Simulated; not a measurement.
# SiN (doublet): PBE0, B3LYP, r2SCANh over a scan of the distance Si1–N2, 6-31G

How well do these functionals follow the top wave-function level for SiN (doublet) over a scan of the distance Si1–N2?

The runs use an electronic-structure code, Gaussian basis; 6-31G, all electrons in the functionals.

Plan: PBE0, B3LYP, r2SCANh, at 1.222 Å; 1.375 Å; 1.564 Å; 1.712 Å; 1.889 Å; 2.174 Å; 2.443 Å; 2.842 Å; 3.370 Å; 4.295 Å; 5.367 Å.

27 further runs of the same task are left out: 6 for a known fault of the program, 12 that didn't finish, 9 set aside as unsound or not needed.

**1. The geometry**

The geometry derives from a PBE0/def2-TZVP stationary point (not a proven minimum). One bond is set to the value named and the two fragments are kept rigid.

2 atoms, charge 0, spin multiplicity 2.

Atoms are counted from 1 here; the program's logs count them from 0.

Bond lengths: Si1–N2 1.564 Å.

No dispersion term is added. B3LYP takes the VWN-RPA correlation.

The geometry shown and the zero of energy belong to the point 1.564 Å. The yardstick, FCI, and other wave-function levels (R restricted, U unrestricted, valence and pair active spaces) come from earlier runs.

**2. PBE0, 1.222 Å**

in.yaml reads:

```yaml
crystal:
  periodic: [false, false, false]
  atoms:
    - {symbol: Si, position_ang: [0.000000, 0.000000, 0.000000]}
    - {symbol: N, position_ang: [0.000000, 0.000000, 1.222000]}
basis:
  gaussian: {orbitals: 6-31G}
magnetization: {spin_polarized: true, initial_magnetization: 1}
hamiltonian: {xc: {name: PBE0}}
output: {forces: true, orbitals: {seedname: orbitals}}
```

On the command line:

```sh
> dft run in.yaml --threads 1 --pin off --events-out ev --progress --plain --max-ram 2393MiB
```

The program printed, shortened:

```text
Functional definition: PBE0
  name "PBE0"
  cite "Adamo & Barone, J. Chem. Phys. 110, 6158 (1999) doi:10.1063/1.478522"
  cite "Perdew, Burke & Ernzerhof, Phys. Rev. Lett. 77, 3865 (1996) doi:10.1103/PhysRevLett.77.3865"
  parent pbe
[...]
277 factors; integrals over basis functions are off by at most 5.5e-5 eV
[...]
mean field -9350.03879759 eV, -343.6075881276 hartree, gradient 6.8e-6 eV, S^2 0.757366; 0 other end points of the search recorded, 0 dependent functions left out
[...]
reference -9350.03881572 eV, -343.6075887939 hartree; 11, 10 occupied and 11, 12 virtual orbitals, 277 factors
Total energy: -9350.03881572 eV, -343.6075887939 hartree
Atom 0 at     0.000000     0.000000     0.000000 Å, force     0.000000     0.000000   -49.979902 eV/Å
Atom 1 at     0.000000     0.000000     1.222000 Å, force    -0.000000    -0.000000    49.979902 eV/Å
Dipole moment:     0.000000     0.000000    -0.275782 e Å
```

It took 0.48 s on 1 thread of Arm Neoverse V2, shared host.

From the report: ⟨S²⟩ of the determinant 0.757 (pure doublet: 0.75).

**3. PBE0, 1.375 Å**

in.yaml reads:

```yaml
crystal:
  periodic: [false, false, false]
  atoms:
    - {symbol: Si, position_ang: [0.000000, 0.000000, 0.000000]}
    - {symbol: N, position_ang: [0.000000, 0.000000, 1.375000]}
basis:
  gaussian: {orbitals: 6-31G}
magnetization: {spin_polarized: true, initial_magnetization: 1}
hamiltonian: {xc: {name: PBE0}}
output: {orbitals: {seedname: orbitals}}
```

Launched as before.

The program printed, shortened:

```text
Functional definition: PBE0
  name "PBE0"
  cite "Adamo & Barone, J. Chem. Phys. 110, 6158 (1999) doi:10.1063/1.478522"
  cite "Perdew, Burke & Ernzerhof, Phys. Rev. Lett. 77, 3865 (1996) doi:10.1103/PhysRevLett.77.3865"
  parent pbe
[...]
275 factors; integrals over basis functions are off by at most 7.8e-5 eV
[...]
mean field -9355.12400451 eV, -343.7944660350 hartree, gradient 1.8e-5 eV, S^2 0.761751; 1 other end points of the search recorded, 0 dependent functions left out
reference -9355.12402294 eV, -343.7944667124 hartree; 11, 10 occupied and 11, 12 virtual orbitals, 275 factors
Total energy: -9355.12402294 eV, -343.7944667124 hartree
```

Run time: 0.48 s. Hardware: 1 thread of Arm Neoverse V2, shared host.

From the report: ⟨S²⟩ of the determinant 0.762 (pure doublet: 0.75).

Orbitals, density, ELF and potential are computed afterwards from the orbital file.

Frontier orbitals at PBE0/6-31G (alpha spin), with the share of their density that lies nearest to each atom:

| orbital | energy (eV) | lies on |
| --- | --- | --- |
| HOMO-1 | -9.50 | N2 73 %; Si1 27 % |
| HOMO | -8.76 | Si1 73 %; N2 27 % |
| LUMO | -0.87 | Si1 73 %; N2 27 % |

ELF in a plane through or near 2 of the atoms.

Ten even steps from '0' (0.00) to '9' (0.96):
```
0000000000000000000000000000
0000000111110000000000000000
0000123555331100000000000000
0001457887654222222110000000
0002568888765333333210000000
0015889999876555665431000000
0137999998766667887653100000
0358999983112578888764100000
0368999841552367667774210000
0469999735885244335774210000
0469999736775244554774210000
0368999842662367557774210000
0258999984212578888764100000
0137999998666667887653100000
0015889999876555665431000000
0002578888765333333210000000
0001457877654222222110000000
0000123555331100000000000000
0000000111110000000000000000
0000000000000000000000000000
```
The map spans 6.6 Å across and 5.2 Å up, centred on the molecule. Atoms in the plane (x, y in Å): Si1 (-0.7, 0.0), N2 (0.7, 0.0).

On the surface of density 0.002 e/bohr³ the electrostatic potential runs from -0.97 V near N2 to 1.14 V near Si1.

The spin density lies nearest to N2 70 %; Si1 30 %.

**4. PBE0, 1.564 Å**

Changes to in.yaml since step 3:

```diff
@@ -4,3 +4,3 @@
     - {symbol: Si, position_ang: [0.000000, 0.000000, 0.000000]}
-    - {symbol: N, position_ang: [0.000000, 0.000000, 1.375000]}
+    - {symbol: N, position_ang: [0.000000, 0.000000, 1.563809]}
 basis:
```

Launched as before.

The program printed, shortened:

```text
Functional definition: PBE0
  name "PBE0"
  cite "Adamo & Barone, J. Chem. Phys. 110, 6158 (1999) doi:10.1063/1.478522"
  cite "Perdew, Burke & Ernzerhof, Phys. Rev. Lett. 77, 3865 (1996) doi:10.1103/PhysRevLett.77.3865"
  parent pbe
[...]
273 factors; integrals over basis functions are off by at most 1.0e-4 eV
[...]
mean field -9357.05697313 eV, -343.8655013216 hartree, gradient 8.9e-6 eV, S^2 0.780133; 1 other end points of the search recorded, 0 dependent functions left out
reference -9357.05699166 eV, -343.8655020024 hartree; 11, 10 occupied and 11, 12 virtual orbitals, 273 factors
Total energy: -9357.05699166 eV, -343.8655020024 hartree
```

Wall time 0.54 s (1 thread of Arm Neoverse V2, shared host).

From the report: ⟨S²⟩ of the determinant 0.780 (pure doublet: 0.75).

Orbitals, density, ELF and potential are computed afterwards from the orbital file.

Frontier orbitals at PBE0/6-31G (alpha spin), with the share of their density that lies nearest to each atom:

| orbital | energy (eV) | lies on |
| --- | --- | --- |
| HOMO-1 | -8.76 | N2 77 %; Si1 23 % |
| HOMO | -8.76 | N2 77 %; Si1 23 % |
| LUMO | -1.54 | Si1 73 %; N2 27 % |

ELF in a plane through or near 2 of the atoms.

Ten even steps from '0' (0.00) to '9' (0.94):
```
0000000000000000000000000000
0000000122211000000000000000
0000123555432110000000000000
0001356787754322222210000000
0001477888765433343310000000
0014789999877555666531100000
0126899998766667887753100000
0137999963112578998863200000
0247999812652278768874200000
0248999626886175125774300000
0248999626786175244774300000
0247999812762278658874200000
0137999963212578898863200000
0125899998666667887753100000
0014789999877555666531100000
0001478888765433343310000000
0001356787754322222210000000
0000123555432110000000000000
0000000122211000000000000000
0000000000000000000000000000
```
The map spans 6.8 Å across and 5.2 Å up, centred on the molecule. Atoms in the plane (x, y in Å): Si1 (-0.8, 0.0), N2 (0.8, 0.0).

log10 of the density (e/Å³) in the same plane.

Values, 10 rows by 14 columns:
```
-4.0 -3.8 -3.3 -3.0 -2.8 -2.8 -2.8 -3.0 -3.2 -3.5 -3.9 -4.0 -4.0 -4.0
-3.7 -3.2 -2.6 -2.3 -2.0 -1.9 -1.9 -2.0 -2.1 -2.3 -2.7 -3.3 -4.0 -4.0
-3.3 -2.8 -2.1 -1.7 -1.3 -1.2 -1.3 -1.4 -1.4 -1.6 -1.9 -2.5 -3.6 -4.0
-3.0 -2.4 -1.6 -1.1 -0.7 -0.5 -0.6 -0.6 -0.4 -0.6 -1.1 -1.7 -2.9 -3.9
-2.8 -2.1 -1.3 -0.7 -0.1  1.0  0.5  0.0  0.5  0.2 -0.5 -1.3 -2.5 -3.5
-2.7 -2.0 -1.2 -0.6  0.4  1.8  1.2  0.2  0.9  0.4 -0.4 -1.2 -2.4 -3.4
-2.8 -2.2 -1.4 -0.9 -0.4 -0.2 -0.3 -0.2  0.1 -0.1 -0.8 -1.5 -2.6 -3.7
-3.1 -2.6 -1.8 -1.4 -1.0 -0.9 -0.9 -1.0 -0.9 -1.1 -1.5 -2.1 -3.2 -4.0
-3.4 -2.9 -2.3 -1.9 -1.5 -1.4 -1.5 -1.6 -1.6 -1.8 -2.2 -2.7 -3.8 -4.0
-4.0 -3.5 -3.0 -2.7 -2.4 -2.3 -2.4 -2.5 -2.6 -2.9 -3.3 -3.9 -4.0 -4.0
```
The map spans 6.8 Å across and 5.2 Å up, centred on the molecule. Atoms in the plane (x, y in Å): Si1 (-0.8, 0.0), N2 (0.8, 0.0).

On the surface of density 0.002 e/bohr³ the electrostatic potential runs from -1.05 V near N2 to 1.17 V near Si1.

The spin density lies nearest to N2 71 %; Si1 29 %.

**5. PBE0, 1.712 Å**

in.yaml reads:

```yaml
crystal:
  periodic: [false, false, false]
  atoms:
    - {symbol: Si, position_ang: [0.000000, 0.000000, 0.000000]}
    - {symbol: N, position_ang: [0.000000, 0.000000, 1.712000]}
basis:
  gaussian: {orbitals: 6-31G}
magnetization: {spin_polarized: true, initial_magnetization: 1}
hamiltonian: {xc: {name: PBE0}}
output: {forces: true, orbitals: {seedname: orbitals}}
```

The command is unchanged.

The program printed, shortened:

```text
Functional definition: PBE0
  name "PBE0"
  cite "Adamo & Barone, J. Chem. Phys. 110, 6158 (1999) doi:10.1063/1.478522"
  cite "Perdew, Burke & Ernzerhof, Phys. Rev. Lett. 77, 3865 (1996) doi:10.1103/PhysRevLett.77.3865"
  parent pbe
[...]
272 factors; integrals over basis functions are off by at most 1.1e-4 eV
[...]
mean field -9357.04243374 eV, -343.8649670089 hartree, gradient 3.2e-6 eV, S^2 0.832780; 6 other end points of the search recorded, 0 dependent functions left out
[...]
reference -9357.04245152 eV, -343.8649676623 hartree; 11, 10 occupied and 11, 12 virtual orbitals, 272 factors
Total energy: -9357.04245152 eV, -343.8649676623 hartree
Atom 0 at     0.000000     0.000000     0.000000 Å, force     0.000000    -0.000000     1.831658 eV/Å
Atom 1 at     0.000000     0.000000     1.712000 Å, force    -0.000000     0.000000    -1.831658 eV/Å
Dipole moment:    -0.091341     0.142221    -0.518590 e Å
```

It took 1.5 s on 1 thread of Arm Neoverse V2, shared host.

From the report: ⟨S²⟩ of the determinant 0.833 (pure doublet: 0.75).

From 1.564 Å: +0.015 eV.

**6. PBE0, 1.889 Å**

Changes to in.yaml since step 5:

```diff
@@ -4,3 +4,3 @@
     - {symbol: Si, position_ang: [0.000000, 0.000000, 0.000000]}
-    - {symbol: N, position_ang: [0.000000, 0.000000, 1.712000]}
+    - {symbol: N, position_ang: [0.000000, 0.000000, 1.889000]}
 basis:
```

Launched as before.

The program printed, shortened:

```text
Functional definition: PBE0
  name "PBE0"
  cite "Adamo & Barone, J. Chem. Phys. 110, 6158 (1999) doi:10.1063/1.478522"
  cite "Perdew, Burke & Ernzerhof, Phys. Rev. Lett. 77, 3865 (1996) doi:10.1103/PhysRevLett.77.3865"
  parent pbe
[...]
272 factors; integrals over basis functions are off by at most 1.2e-4 eV
[...]
mean field -9356.69810582 eV, -343.8523131911 hartree, gradient 1.2e-5 eV, S^2 0.977089; 5 other end points of the search recorded, 0 dependent functions left out
[...]
reference -9356.69812353 eV, -343.8523138421 hartree; 11, 10 occupied and 11, 12 virtual orbitals, 272 factors
Total energy: -9356.69812353 eV, -343.8523138421 hartree
Atom 0 at     0.000000     0.000000     0.000000 Å, force     0.000000    -0.000000     2.820978 eV/Å
Atom 1 at     0.000000     0.000000     1.889000 Å, force    -0.000000     0.000000    -2.820978 eV/Å
Dipole moment:    -0.000000     0.000000    -0.510881 e Å
```

It took 1.4 s on 1 thread of Arm Neoverse V2, shared host.

From the report: ⟨S²⟩ of the determinant 0.977 (pure doublet: 0.75).

From 1.564 Å: +0.359 eV.

**7. PBE0, 2.174 Å**

Changes to in.yaml since step 6:

```diff
@@ -4,3 +4,3 @@
     - {symbol: Si, position_ang: [0.000000, 0.000000, 0.000000]}
-    - {symbol: N, position_ang: [0.000000, 0.000000, 1.889000]}
+    - {symbol: N, position_ang: [0.000000, 0.000000, 2.174000]}
 basis:
```

The command is unchanged.

The program printed, shortened:

```text
Functional definition: PBE0
  name "PBE0"
  cite "Adamo & Barone, J. Chem. Phys. 110, 6158 (1999) doi:10.1063/1.478522"
  cite "Perdew, Burke & Ernzerhof, Phys. Rev. Lett. 77, 3865 (1996) doi:10.1103/PhysRevLett.77.3865"
  parent pbe
[...]
272 factors; integrals over basis functions are off by at most 1.6e-4 eV
[...]
mean field -9355.80551558 eV, -343.8195111047 hartree, gradient 3.0e-6 eV, S^2 1.480665; 4 other end points of the search recorded, 0 dependent functions left out
[...]
reference -9355.80553379 eV, -343.8195117740 hartree; 11, 10 occupied and 11, 12 virtual orbitals, 272 factors
Total energy: -9355.80553379 eV, -343.8195117740 hartree
Atom 0 at     0.000000     0.000000     0.000000 Å, force     0.000000     0.000000     3.086961 eV/Å
Atom 1 at     0.000000     0.000000     2.174000 Å, force    -0.000000    -0.000000    -3.086961 eV/Å
Dipole moment:    -0.000000     0.000000    -0.463024 e Å
```

Wall time 1.3 s (1 thread of Arm Neoverse V2, shared host).

From the report: ⟨S²⟩ of the determinant 1.481 (pure doublet: 0.75). The determinant is far from a pure spin state, so its energy mixes those of several spin states (harmless only where they are near-degenerate, as at dissociation).

From 1.564 Å: +1.251 eV.

**8. PBE0, 2.443 Å**

in.yaml reads:

```yaml
crystal:
  periodic: [false, false, false]
  atoms:
    - {symbol: Si, position_ang: [0.000000, 0.000000, 0.000000]}
    - {symbol: N, position_ang: [0.000000, 0.000000, 2.443000]}
basis:
  gaussian: {orbitals: 6-31G}
magnetization: {spin_polarized: true, initial_magnetization: 1}
hamiltonian: {xc: {name: PBE0}}
output: {orbitals: {seedname: orbitals}}
```

Launched as before.

The program printed, shortened:

```text
Functional definition: PBE0
  name "PBE0"
  cite "Adamo & Barone, J. Chem. Phys. 110, 6158 (1999) doi:10.1063/1.478522"
  cite "Perdew, Burke & Ernzerhof, Phys. Rev. Lett. 77, 3865 (1996) doi:10.1103/PhysRevLett.77.3865"
  parent pbe
[...]
272 factors; integrals over basis functions are off by at most 1.7e-4 eV
[...]
mean field -9355.07271084 eV, -343.7925810273 hartree, gradient 7.2e-6 eV, S^2 1.829325; 4 other end points of the search recorded, 0 dependent functions left out
reference -9355.07272974 eV, -343.7925817218 hartree; 11, 10 occupied and 11, 12 virtual orbitals, 272 factors
Total energy: -9355.07272974 eV, -343.7925817218 hartree
```

It took 1.1 s on 1 thread of Arm Neoverse V2, shared host.

From the report: ⟨S²⟩ of the determinant 1.829 (pure doublet: 0.75). The determinant is far from a pure spin state, so its energy mixes those of several spin states (harmless only where they are near-degenerate, as at dissociation).

From 1.564 Å: +1.984 eV.

**9. PBE0, 2.842 Å**

in.yaml reads:

```yaml
crystal:
  periodic: [false, false, false]
  atoms:
    - {symbol: Si, position_ang: [0.000000, 0.000000, 0.000000]}
    - {symbol: N, position_ang: [0.000000, 0.000000, 2.842000]}
basis:
  gaussian: {orbitals: 6-31G}
magnetization: {spin_polarized: true, initial_magnetization: 1}
hamiltonian: {xc: {name: PBE0}}
output: {forces: true, orbitals: {seedname: orbitals}}
```

Launched as before.

The program printed, shortened:

```text
Functional definition: PBE0
  name "PBE0"
  cite "Adamo & Barone, J. Chem. Phys. 110, 6158 (1999) doi:10.1063/1.478522"
  cite "Perdew, Burke & Ernzerhof, Phys. Rev. Lett. 77, 3865 (1996) doi:10.1103/PhysRevLett.77.3865"
  parent pbe
[...]
272 factors; integrals over basis functions are off by at most 2.0e-4 eV
[...]
mean field -9354.45058652 eV, -343.7697183802 hartree, gradient 1.7e-6 eV, S^2 2.318538; 2 other end points of the search recorded, 0 dependent functions left out
[...]
reference -9354.45060671 eV, -343.7697191221 hartree; 11, 10 occupied and 11, 12 virtual orbitals, 272 factors
Total energy: -9354.45060671 eV, -343.7697191221 hartree
Atom 0 at     0.000000     0.000000     0.000000 Å, force     0.000000     0.000000     0.987306 eV/Å
Atom 1 at     0.000000     0.000000     2.842000 Å, force    -0.000000    -0.000000    -0.987306 eV/Å
Dipole moment:     0.000000     0.000000    -0.322002 e Å
```

Wall time 0.87 s (1 thread of Arm Neoverse V2, shared host).

From the report: ⟨S²⟩ of the determinant 2.319 (pure doublet: 0.75). The determinant is far from a pure spin state, so its energy mixes those of several spin states (harmless only where they are near-degenerate, as at dissociation).

From 1.564 Å: +2.606 eV.

The fields below are evaluated on a grid from the run's orbitals.

Frontier orbitals at PBE0/6-31G (alpha spin), with the share of their density that lies nearest to each atom:

| orbital | energy (eV) | lies on |
| --- | --- | --- |
| HOMO | -8.58 | N2 87 %; Si1 13 % |
| LUMO | -2.99 | Si1 98 % |

ELF in a plane through or near 2 of the atoms.

Values, 10 rows by 14 columns:
```
0.00 0.00 0.00 0.00 0.00 0.00 0.00 0.00 0.00 0.00 0.00 0.00 0.00 0.00
0.00 0.01 0.03 0.03 0.02 0.02 0.02 0.01 0.01 0.02 0.01 0.00 0.00 0.00
0.00 0.08 0.21 0.24 0.15 0.12 0.13 0.03 0.08 0.20 0.18 0.06 0.00 0.00
0.05 0.39 0.69 0.75 0.40 0.38 0.59 0.14 0.50 0.71 0.67 0.39 0.06 0.00
0.14 0.65 0.90 0.78 0.35 0.28 0.78 0.29 0.81 0.60 0.87 0.68 0.19 0.00
0.17 0.69 0.92 0.66 0.74 0.64 0.73 0.33 0.82 0.39 0.85 0.72 0.23 0.00
0.09 0.54 0.83 0.84 0.15 0.16 0.75 0.22 0.71 0.82 0.81 0.57 0.13 0.00
0.02 0.21 0.45 0.51 0.34 0.30 0.33 0.07 0.25 0.46 0.43 0.19 0.02 0.00
0.00 0.04 0.13 0.14 0.08 0.07 0.08 0.02 0.04 0.10 0.10 0.02 0.00 0.00
0.00 0.00 0.01 0.01 0.00 0.00 0.00 0.00 0.00 0.00 0.00 0.00 0.00 0.00
```
The map spans 8.0 Å across and 5.2 Å up, centred on the molecule. Atoms in the plane (x, y in Å): Si1 (-1.4, 0.0), N2 (1.4, 0.0).

On the surface of density 0.002 e/bohr³ the electrostatic potential runs from -0.75 V near N2 to 2.67 V near Si1.

The spin density lies nearest to N2 62 %; Si1 38 % (beta excess).

**10. PBE0, 3.370 Å**

in.yaml reads:

```yaml
crystal:
  periodic: [false, false, false]
  atoms:
    - {symbol: Si, position_ang: [0.000000, 0.000000, 0.000000]}
    - {symbol: N, position_ang: [0.000000, 0.000000, 3.370000]}
basis:
  gaussian: {orbitals: 6-31G}
magnetization: {spin_polarized: true, initial_magnetization: 1}
hamiltonian: {xc: {name: PBE0}}
output: {orbitals: {seedname: orbitals}}
```

Launched as before.

The program printed, shortened:

```text
Functional definition: PBE0
  name "PBE0"
  cite "Adamo & Barone, J. Chem. Phys. 110, 6158 (1999) doi:10.1063/1.478522"
  cite "Perdew, Burke & Ernzerhof, Phys. Rev. Lett. 77, 3865 (1996) doi:10.1103/PhysRevLett.77.3865"
  parent pbe
[...]
272 factors; integrals over basis functions are off by at most 1.7e-4 eV
[...]
mean field -9354.13418891 eV, -343.7580909825 hartree, gradient 2.3e-6 eV, S^2 2.612034; 2 other end points of the search recorded, 0 dependent functions left out
reference -9354.13420956 eV, -343.7580917416 hartree; 11, 10 occupied and 11, 12 virtual orbitals, 272 factors
Total energy: -9354.13420956 eV, -343.7580917416 hartree
```

It took 0.84 s on 1 thread of Arm Neoverse V2, shared host.

From the report: ⟨S²⟩ of the determinant 2.612 (pure doublet: 0.75). The determinant is far from a pure spin state, so its energy mixes those of several spin states (harmless only where they are near-degenerate, as at dissociation).

From 1.564 Å: +2.923 eV.

The fields below are evaluated on a grid from the run's orbitals.

Frontier orbitals at PBE0/6-31G (alpha spin), with the share of their density that lies nearest to each atom:

| orbital | energy (eV) | lies on |
| --- | --- | --- |
| HOMO-1 | -9.45 | N2 100 % |
| HOMO | -9.29 | N2 94 % |
| LUMO | -2.81 | Si1 99 % |

ELF in a plane through or near 2 of the atoms.

Values, 10 rows by 14 columns:
```
0.00 0.00 0.00 0.00 0.00 0.00 0.00 0.00 0.00 0.00 0.00 0.00 0.00 0.00
0.00 0.01 0.04 0.03 0.01 0.02 0.03 0.01 0.00 0.02 0.02 0.00 0.00 0.00
0.01 0.10 0.23 0.19 0.11 0.15 0.18 0.02 0.03 0.22 0.23 0.09 0.00 0.00
0.07 0.44 0.73 0.66 0.27 0.52 0.61 0.07 0.28 0.72 0.71 0.47 0.05 0.00
0.19 0.69 0.92 0.36 0.63 0.18 0.84 0.14 0.64 0.66 0.79 0.73 0.16 0.00
0.23 0.73 0.93 0.27 0.70 0.37 0.87 0.15 0.71 0.10 0.48 0.77 0.19 0.00
0.13 0.59 0.86 0.60 0.10 0.34 0.76 0.11 0.49 0.83 0.83 0.64 0.10 0.00
0.03 0.25 0.49 0.44 0.26 0.36 0.38 0.04 0.11 0.49 0.49 0.26 0.01 0.00
0.00 0.06 0.14 0.11 0.06 0.08 0.11 0.02 0.01 0.12 0.13 0.04 0.00 0.00
0.00 0.00 0.01 0.00 0.00 0.00 0.01 0.00 0.00 0.00 0.00 0.00 0.00 0.00
```
The map spans 8.6 Å across and 5.2 Å up, centred on the molecule. Atoms in the plane (x, y in Å): Si1 (-1.7, 0.0), N2 (1.7, 0.0).

On the surface of density 0.002 e/bohr³ the electrostatic potential runs from -0.35 V near N2 to 2.52 V near Si1.

The spin density lies nearest to N2 61 %; Si1 39 % (beta excess).

**11. PBE0, 4.295 Å**

Changes to in.yaml since step 10:

```diff
@@ -4,3 +4,3 @@
     - {symbol: Si, position_ang: [0.000000, 0.000000, 0.000000]}
-    - {symbol: N, position_ang: [0.000000, 0.000000, 3.370000]}
+    - {symbol: N, position_ang: [0.000000, 0.000000, 4.295000]}
 basis:
```

Same command.

The program printed, shortened:

```text
Functional definition: PBE0
  name "PBE0"
  cite "Adamo & Barone, J. Chem. Phys. 110, 6158 (1999) doi:10.1063/1.478522"
  cite "Perdew, Burke & Ernzerhof, Phys. Rev. Lett. 77, 3865 (1996) doi:10.1103/PhysRevLett.77.3865"
  parent pbe
[...]
272 factors; integrals over basis functions are off by at most 3.2e-4 eV
[...]
mean field -9353.98954173 eV, -343.7527752966 hartree, gradient 1.6e-6 eV, S^2 2.735876; 1 other end points of the search recorded, 0 dependent functions left out
reference -9353.98956444 eV, -343.7527761313 hartree; 11, 10 occupied and 11, 12 virtual orbitals, 272 factors
Total energy: -9353.98956444 eV, -343.7527761313 hartree
```

Wall time 0.84 s (1 thread of Arm Neoverse V2, shared host).

From the report: ⟨S²⟩ of the determinant 2.736 (pure doublet: 0.75). The determinant is far from a pure spin state, so its energy mixes those of several spin states (harmless only where they are near-degenerate, as at dissociation).

From 1.564 Å: +3.067 eV.

(Continued in part 2 of 3.)
